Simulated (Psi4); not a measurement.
# H2CO (formaldehyde): CCSD(T)/def2-TZVPP, part 2 of 2

Psi4 1.11. The steps go on from the part before.

## 3. The doublet cation at the same level

ch2o.xyz

```xyz
4
CH2O
C     -0.002800    -0.002200    -0.003300
O      0.692000     0.544400     0.801300
H     -0.544800     0.559700    -0.790500
H     -0.144300    -1.101900    -0.007500
```

ch2o_ase.py

```python
import numpy as np
from ase.calculators.psi4 import Psi4
from ase.io import read

mol = read('ch2o.xyz')
calc = Psi4(atoms=mol, method='ccsd(t)', basis='def2-TZVPP', memory='1600MB', num_threads=1, charge=1, multiplicity=2, label='ch2o', reference='uhf')
calc.psi4.set_options({'puream': True, 'e_convergence': 1e-09, 'd_convergence': 1e-08, 'scf_type': 'pk', 'num_frozen_docc': 2, 'maxiter': 100})
mol.calc = calc

print(f'energy: {mol.get_potential_energy():.6f} eV')
```

The run is started by

```console
python ch2o_ase.py
```

ch2o.dat:

```text
=> Loading Basis Set <=

    Name: DEF2-TZVPP
    Role: ORBITAL
    Keyword: BASIS

         ---------------------------------------------------------
                                   SCF
                              UHF Reference
                        1 Threads,   1525 MiB Core
         ---------------------------------------------------------

  ==> Geometry <==

    Molecular point group: c1
    Full point group: C1

    Geometry (in Angstrom), charge = 1, multiplicity = 2:

       Center              X                  Y                   Z               Mass
    ------------   -----------------  -----------------  -----------------  -----------------
         C           -0.347358284588    -0.273264169304    -0.402255528995    12.000000000000
         O            0.347441715412     0.273335830696     0.402344471005    15.994914619570
         H           -0.889358284588     0.288635830696    -1.189455528995     1.007825032230
         H           -0.488858284588    -1.372964169304    -0.406455528995     1.007825032230

  Running in c1 symmetry.

  Rotational constants: A =      9.46510  B =      1.31352  C =      1.15345 [cm^-1]
  Rotational constants: A = 283756.54365  B =  39378.42483  C =  34579.62404 [MHz]
  Nuclear repulsion =   31.458073186441517

  Charge       = 1
  Multiplicity = 2
  Electrons    = 15
  Nalpha       = 8
  Nbeta        = 7

  ==> Algorithm <==

  SCF Algorithm Type is PK.
  DIIS enabled.
  MOM disabled.
  Fractional occupation disabled.
  Guess Type is SAD.
  Energy threshold   = 1.00e-09
  Density threshold  = 1.00e-08
  Integral threshold = 1.00e-12

  ==> Primary Basis <==

  Basis Set: DEF2-TZVPP
    Blend: DEF2-TZVPP
    Number of shells: 34
    Number of basis functions: 90
    Number of Cartesian functions: 102
    Spherical Harmonics?: true
    Max angular momentum: 3

  ==> Integral Setup <==

  Using in-core PK algorithm.
   Calculation information:
      Number of atoms:                   4
      Number of AO shells:              34
      Number of primitives:             56
      Number of atomic orbitals:       102
      Number of basis functions:        90

      Integral cutoff                 1.00e-12
      Number of threads:                 1

  Performing in-core PK
  Using 16773120 doubles for integral storage.
  We computed 176592 shell quartets total.
  Whereas there are 177310 unique shell quartets.

  ==> DiskJK: Disk-Based J/K Matrices <==

    J tasked:                  Yes
    K tasked:                  Yes
    wK tasked:                  No
    Memory [MiB]:             1144
    Schwarz Cutoff:          1E-12

  Minimum eigenvalue in the overlap matrix is 7.1724525877E-04.
  Reciprocal condition number of the overlap matrix is 1.1659151190E-04.
    Using symmetric orthogonalization.

  ==> Pre-Iterations <==

  SCF Guess: Superposition of Atomic Densities via on-the-fly atomic UHF (no occupation information).

   -------------------------
    Irrep   Nso     Nmo
   -------------------------
     A         90      90
   -------------------------
    Total      90      90
   -------------------------

  ==> Iterations <==

                        Total Energy        Delta E     RMS |[F,P]|

   @UHF iter SAD:  -113.15866558021747   -1.13159e+02   0.00000e+00
   @UHF iter   1:  -113.46280593969294   -3.04140e-01   3.56436e-03 DIIS/ADIIS
   @UHF iter   2:  -113.52415489516520   -6.13490e-02   2.77407e-03 DIIS/ADIIS
   @UHF iter   3:  -113.55105157949238   -2.68967e-02   8.87835e-04 DIIS/ADIIS
   @UHF iter   4:  -113.56262285898373   -1.15713e-02   5.39288e-04 DIIS/ADIIS
   @UHF iter   5:  -113.56821197505906   -5.58912e-03   2.68614e-04 DIIS/ADIIS
   @UHF iter   6:  -113.56987627900499   -1.66430e-03   9.70165e-05 DIIS
   @UHF iter   7:  -113.57005772492921   -1.81446e-04   5.16143e-05 DIIS
   @UHF iter   8:  -113.57012586802043   -6.81431e-05   3.15443e-05 DIIS
   @UHF iter   9:  -113.57015694953994   -3.10815e-05   2.11906e-05 DIIS
   @UHF iter  10:  -113.57016879754791   -1.18480e-05   1.01677e-05 DIIS
   @UHF iter  11:  -113.57017144326480   -2.64572e-06   2.29113e-06 DIIS
   @UHF iter  12:  -113.57017158002699   -1.36762e-07   6.00124e-07 DIIS
   @UHF iter  13:  -113.57017158361099   -3.58399e-09   1.82200e-07 DIIS
   @UHF iter  14:  -113.57017158409367   -4.82686e-10   4.95553e-08 DIIS
   @UHF iter  15:  -113.57017158411549   -2.18137e-11   5.12774e-09 DIIS
  Energy and wave function converged.

  ==> Post-Iterations <==

   @Spin Contamination Metric:   3.563865132E-02
   @S^2 Expected:                7.500000000E-01
   @S^2 Observed:                7.856386513E-01
   @S   Expected:                5.000000000E-01
   @S   Observed:                5.000000000E-01

    Orbital Energies [Eh]
    ---------------------

    Alpha Occupied:

       1A    -21.055714     2A    -11.690958     3A     -1.884305
       4A     -1.231164     5A     -1.135343     6A     -1.061355
       7A     -0.993205     8A     -0.878355

    Alpha Virtual:

       9A     -0.208301    10A     -0.069522    11A     -0.031895
      12A     -0.009229    13A      0.070986    14A      0.096175
      15A      0.110574    16A      0.265371    17A      0.307663
[... 23 lines of this table left out ...]
      87A      7.073540    88A      7.145998    89A     24.239502
      90A     44.700109

    Beta Occupied:

       1A    -21.009056     2A    -11.698721     3A     -1.757564
       4A     -1.188045     5A     -1.018912     6A     -0.969577
       7A     -0.923891

    Beta Virtual:

       8A     -0.263112     9A     -0.206585    10A     -0.067526
      11A     -0.027159    12A     -0.000467    13A      0.074289
      14A      0.084154    15A      0.146201    16A      0.270307
[... 24 lines of this table left out ...]
      89A     24.234896    90A     44.727049

    Final Occupation by Irrep:
              A
    DOCC [     7 ]
    SOCC [     1 ]
    NA   [     8 ]
    NB   [     7 ]

  @UHF Final Energy:  -113.57017158411549

   => Energetics <=

    Nuclear Repulsion Energy =             31.4580731864415171
    One-Electron Energy =                -211.5603268440127351
    Two-Electron Energy =                  66.5320820734557401
    Total Energy =                       -113.5701715841154851

  UHF NO Occupations:
  HONO-2 :    6  A 1.9960748
  HONO-1 :    7  A 1.9890907
  HONO-0 :    8  A 1.0000000
  LUNO+0 :    9  A 0.0109093
  LUNO+1 :   10  A 0.0039252
  LUNO+2 :   11  A 0.0018693
  LUNO+3 :   12  A 0.0007843

Computation Completed

Properties will be evaluated at   0.000000,   0.000000,   0.000000 [a0]

Properties computed using the SCF density matrix

 Multipole Moments:

 ------------------------------------------------------------------------------------
     Multipole            Electronic (a.u.)      Nuclear  (a.u.)        Total (a.u.)
 ------------------------------------------------------------------------------------

 L = 1.  Multiply by 2.5417464519 to convert [e a0] to [Debye]
 Dipole X            :          0.5028718           -1.2903665           -0.7874947
 Dipole Y            :          0.3956548           -1.0152113           -0.6195566
 Dipole Z            :          0.5822726           -1.4941846           -0.9119121
 Magnitude           :                                                    1.3548365

 ------------------------------------------------------------------------------------

	total time  =          2 seconds =       0.03 minutes
 MINTS: Wrapper to libmints.

   Calculation information:
      Number of threads:                 1
      Number of atoms:                   4
      Number of AO shells:              34
      Number of SO shells:              34
      Number of primitives:             56
      Number of atomic orbitals:       102
      Number of basis functions:        90

      Number of irreps:                  1
      Integral cutoff                 1.00e-12
      Number of functions per irrep: [  90 ]

 OEINTS: Overlap, kinetic, potential, dipole, and quadrupole integrals
         stored in file 35.

      Computing two-electron integrals...done
      Computed 8145568 non-zero two-electron integrals.
        Stored in file 33.

	Wfn Parameters:
	--------------------
	Wavefunction         = CCSD_T
	Number of irreps     = 1
	Number of MOs        = 90
	Number of active MOs = 88
	AO-Basis             = NONE
	Semicanonical        = false
	Reference            = UHF
	Print Level          = 1

	IRREP	# MOs	# FZDC	# DOCC	# SOCC	# VIRT	# FZVR
	-----	-----	------	------	------	------	------
	 A	   90	    2	    5	    1	    82	    0
	Transforming integrals...
	IWL integrals will be deleted.
	(OO|OO)...
	Presorting SO-basis two-electron integrals.
	Sorting File: SO Ints (nn|nn) nbuckets = 1
	Constructing frozen core operators
	Starting AA/AB first half-transformation.
	Sorting AA/AB half-transformed integrals.
	Starting BB first half-transformation.
	Sorting BB half-transformed integrals.
	First half integral transformation complete.
	Starting AA second half-transformation.
	Starting AB second half-transformation.
	Starting BB second half-transformation.
	Two-electron integral transformation complete.
	(OO|OV)...
	Starting AA second half-transformation.
	Starting AB second half-transformation.
	Starting BB second half-transformation.
	Two-electron integral transformation complete.
	(OO|VV)...
	Starting AA second half-transformation.
	Starting AB second half-transformation.
	Starting BB second half-transformation.
	Two-electron integral transformation complete.
	(OV|OO)...
	Starting AA/AB first half-transformation.
	Sorting AA/AB half-transformed integrals.
	Starting BB first half-transformation.
	Sorting BB half-transformed integrals.
	First half integral transformation complete.
	Starting AA second half-transformation.
	Starting AB second half-transformation.
	Starting BB second half-transformation.
	Two-electron integral transformation complete.
	(OV|OV)...
	Starting AA second half-transformation.
	Starting AB second half-transformation.
	Starting BB second half-transformation.
	Two-electron integral transformation complete.
	(OV|VV)...
	Starting AA second half-transformation.
	Starting AB second half-transformation.
	Starting BB second half-transformation.
	Two-electron integral transformation complete.
	(VV|OO)...
	Starting AA/AB first half-transformation.
	Sorting AA/AB half-transformed integrals.
	Starting BB first half-transformation.
	Sorting BB half-transformed integrals.
	First half integral transformation complete.
	Starting AA second half-transformation.
	Starting AB second half-transformation.
	Starting BB second half-transformation.
	Two-electron integral transformation complete.
	(VV|OV)...
	Starting AA second half-transformation.
	Starting AB second half-transformation.
	Starting BB second half-transformation.
	Two-electron integral transformation complete.
	(VV|VV)...
	Starting AA second half-transformation.
	Starting AB second half-transformation.
	Starting BB second half-transformation.
	Two-electron integral transformation complete.
	Frozen core energy     =   -105.05015031235972

	Size of irrep 0 of <AB|CD> integrals:     11.029 (MW) /     88.232 (MB)
	Total:                                    11.029 (MW) /     88.232 (MB)

	Size of irrep 0 of <ab|cd> integrals:     11.580 (MW) /     92.643 (MB)
	Total:                                    11.580 (MW) /     92.643 (MB)

	Size of irrep 0 of <Ab|Cd> integrals:     46.322 (MW) /    370.573 (MB)
	Total:                                    46.322 (MW) /    370.573 (MB)

	Size of irrep 0 of <IA|BC> integrals:      3.308 (MW) /     26.466 (MB)
	Total:                                     3.308 (MW) /     26.466 (MB)

	Size of irrep 0 of <ia|bc> integrals:      2.859 (MW) /     22.871 (MB)
	Total:                                     2.859 (MW) /     22.871 (MB)

	Size of irrep 0 of <Ia|Bc> integrals:      3.389 (MW) /     27.115 (MB)
	Total:                                     3.389 (MW) /     27.115 (MB)

	Size of irrep 0 of <iA|bC> integrals:      2.790 (MW) /     22.324 (MB)
	Total:                                     2.790 (MW) /     22.324 (MB)

	Size of irrep 0 of tIjAb amplitudes:       0.204 (MW) /      1.633 (MB)
	Total:                                     0.204 (MW) /      1.633 (MB)

	Nuclear Rep. energy          =     31.45807318644152
	SCF energy                   =   -113.57017158411549
	One-electron energy          =    -66.91447429508771
	Two-electron (AA) energy     =      6.82205380866119
	Two-electron (BB) energy     =      4.30738850609582
	Two-electron (AB) energy     =     15.80693752213275
	Two-electron energy          =     26.93637983688976
	Reference energy             =   -113.57017158411614

	total time  =         16 seconds =       0.27 minutes
            **************************
            *                        *
            *        CCENERGY        *
            *                        *
            **************************

    Nuclear Rep. energy (wfn)     =   31.458073186441517
    SCF energy          (wfn)     = -113.570171584115485
    Reference energy    (file100) = -113.570171584116139

    Input parameters:
    -----------------
    Wave function   =     CCSD_T
    Reference wfn   =     UHF
    Brueckner       =     No
    Memory (Mbytes) =     1600.0
    Maxiter         =    100
    R_Convergence   =     1.0e-07
    E_Convergence   =     1.0e-09
    Restart         =     Yes
    DIIS            =     Yes
    AO Basis        =     NONE
    ABCD            =     NEW
    Cache Level     =     2
    Cache Type      =     LRU
    Print Level     =     1
    Num. of threads =     1
    # Amps to Print =     10
    Print MP2 Amps? =     No
    Analyze T2 Amps =     No
    Print Pair Ener =     No
    Local CC        =     No
    SCS-MP2         =     False
    SCSN-MP2        =     False
    SCS-CCSD        =     False

MP2 correlation energy -0.3263579143072867
                Solving CC Amplitude Equations
                ------------------------------
  Iter             Energy              RMS        T1Diag      D1Diag    New D1Diag    D2Diag
  ----     ---------------------    ---------   ----------  ----------  ----------   --------
     0        -0.326357914307287    0.000e+00    0.000000    0.000000    0.000000    0.000000
     1        -0.337337531769156    8.835e-02    0.023428    0.000000    0.000000    0.000000
     2        -0.349415472748188    3.373e-02    0.029404    0.000000    0.000000    0.000000
[... 16 lines of this table left out ...]
    19        -0.355267171479232    6.439e-09    0.054705    0.000000    0.000000    0.000000

    Iterations converged.

    Largest TIA Amplitudes:
              4   0         0.0962072318
              4   5         0.0305286025
              2   6        -0.0129956609
              2   9         0.0128782888
              2   3         0.0123322943
              4  26         0.0090293396
              4  11         0.0087699873
              2  13         0.0084318211
              5   6         0.0074270589
              1   8         0.0066520755

    Largest Tia Amplitudes:
              3   0        -0.1299192213
              4   1         0.0354842176
              3   7         0.0291403446
              3  14        -0.0277446993
              3   4        -0.0211720937
              4   6         0.0167841775
              3  10        -0.0115313815
              3  22         0.0088944804
              4  36        -0.0080976646
              4  27         0.0080305315

    Largest TIJAB Amplitudes:
      4   3  10   0        -0.0206760906
      4   3  20   0        -0.0125954249
      5   4   6   0        -0.0109204086
      5   4  21   0        -0.0100599763
      4   2  13   0         0.0089297951
      5   3  21  10         0.0084984254
      4   3   8   0        -0.0082733655
      4   1  16   0         0.0081498184
      5   4   9   0         0.0077641102
      4   2  13  11         0.0076284325

    Largest Tijab Amplitudes:
      4   3   1   0        -0.0547035336
      4   2  11   1        -0.0243064841
      3   2  11   0        -0.0240427965
      4   2  21   1        -0.0149630412
      4   3   4   1         0.0139923877
      4   3  12   0        -0.0137921021
      4   3  14   1         0.0137324648
      4   3   6   0        -0.0109559386
      3   1   2   0         0.0103496646
      3   2   3   0        -0.0100758757

    Largest TIjAb Amplitudes:
      4   4   0   1        -0.0841202110
      4   3   0   0        -0.0599932604
      5   3   9   0         0.0342902523
      1   1   0   1        -0.0334498733
      4   4   0  12        -0.0334176847
      4   4  11   1        -0.0323742464
      3   4  10   1         0.0252780828
      5   3   6   0        -0.0239551489
      3   2  10  11        -0.0231284649
      4   4  11  12        -0.0218462746

    SCF energy       (wfn)                    = -113.570171584115485
    Reference energy (file100)                = -113.570171584116139

    Opposite-spin MP2 correlation energy      =   -0.250407277164377
    Same-spin MP2 correlation energy          =   -0.075950637142909
    Singles MP2 correlation energy            =   -0.000000000000000
    MP2 correlation energy                    =   -0.326357914307287
      * MP2 total energy                      = -113.896529498423419

    Opposite-spin CCSD correlation energy     =   -0.282147104458588
    Same-spin CCSD correlation energy         =   -0.073120067020644
    Singles CCSD correlation energy           =    0.000000000000000
    CCSD correlation energy                   =   -0.355267171479232
      * CCSD total energy                     = -113.925438755595366

            **************************
            *                        *
            *        CCTRIPLES       *
            *                        *
            **************************

    Wave function   =    CCSD_T
    Reference wfn   =      UHF

    Nuclear Rep. energy (wfn)                =   31.458073186441517
    SCF energy          (wfn)                = -113.570171584115485
    Reference energy    (file100)            = -113.570171584116139
    CCSD energy         (file100)            =   -0.355267171479232
    Total CCSD energy   (file100)            = -113.925438755595366

    Number of ijk index combinations:
    Spin Case AAA:                                  20
    Spin Case BBB:                                  10
    Spin Case AAB:                                  75
    Spin Case ABB:                                  60
    AAA (T) energy                             =   -0.000267354451931
    BBB (T) energy                             =   -0.000353609300762
    AAB (T) energy                             =   -0.006611731585542
    ABB (T) energy                             =   -0.006598543895988
    (T) energy                                   =   -0.013831239234223
      * CCSD(T) total energy                     = -113.939269994829587
```

On the terminal:

```text
energy: -3100.445459 eV
```

Run time: 77 s. Hardware: 1 thread of Intel Xeon Platinum 8259CL at 2.50GHz (Skylake/Cascade Lake), shared host; peak memory 0.97 GiB.

## 4. Summary of results

What follows sums up all 2 parts.

At CCSD(T)/def2-TZVPP, 2 core orbitals frozen:

```
                                                                  quantity          value
                                                singlet H2CO: total energy  -114.33744 Eh
                         singlet H2CO: HOMO energy (Hartree–Fock orbitals)      -12.00 eV
                         singlet H2CO: LUMO energy (Hartree–Fock orbitals)        3.04 eV
                       singlet H2CO: HOMO–LUMO gap (Hartree–Fock orbitals)       15.04 eV
                 singlet H2CO: correlation energy (2 core orbitals frozen)     -419.8 mEh
                                              singlet H2CO: (T) correction     -16.21 mEh
                                               singlet H2CO: T1 diagnostic          0.015
                                              doublet cation: total energy  -113.93927 Eh
doublet cation: HOMO energy (Hartree–Fock orbitals) (highest over α and β)      -23.90 eV
 doublet cation: LUMO energy (Hartree–Fock orbitals) (lowest over α and β)       -7.16 eV
               doublet cation: correlation energy (2 core orbitals frozen)     -369.1 mEh
                                            doublet cation: (T) correction     -13.83 mEh
                         doublet cation: ⟨S²⟩ of the reference determinant          0.786
                                             doublet cation: T1 diagnostic          0.055
                        vertical ionisation energy (to the doublet cation)      10.835 eV
```

Removing an electron at fixed nuclei costs 10.83 eV (1045 kJ/mol). The measured vertical value is 10.88 eV (NIST CCCBDB): this level is 0.05 eV (0.4 %) too low. The triples (singlet H2CO) make up 3.9 % of the correlation energy. The T1 diagnostic (doublet cation) of 0.055 is above the customary mark for such species, so a single reference may not serve. The triples (doublet cation) make up 3.7 % of the correlation energy.
